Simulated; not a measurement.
We consider rock-salt SrSe, described by r²SCAN0 (PAW).

Settings: plane-wave cutoff 520 eV, 8×8×8 k mesh, Fermi–Dirac smearing 0.01 eV, scalar-relativistic PAW data made under PBE.

A third-order Birch–Murnaghan fit to the energies gives V0 = 30.702 Å³/atom, B0 = 46.0 GPa, B′ = 4.3.

```
V (Å³/atom)  P (GPa)
-----------  -------
29.173             ?
29.882             ?
30.708        -0.011
31.476             ?
32.243        -2.032
```

Q: Estimate the withheld pressures from this fit; the answers are the runs' own values.

A: 
- 29.173, P (GPa): 2.620
- 29.882, P (GPa): 1.318
- 31.476, P (GPa): -1.088

The formula P = (3/2) B0 (x^(7/3) − x^(5/3)) [1 + (3/4)(B′ − 4)(x^(2/3) − 1)] with x = V0/V meets the computed pressures within 0.01 GPa when these rounded values are put in.

Measured, for comparison: equilibrium volume per atom 30.28 Å³/atom (room temperature, no zero-point or thermal correction; as tabulated in Lucero et al. (2012), arXiv:1111.4515). Computed (rounded) less measured: equilibrium volume per atom +1.4 %.

The program is an electronic-structure code.
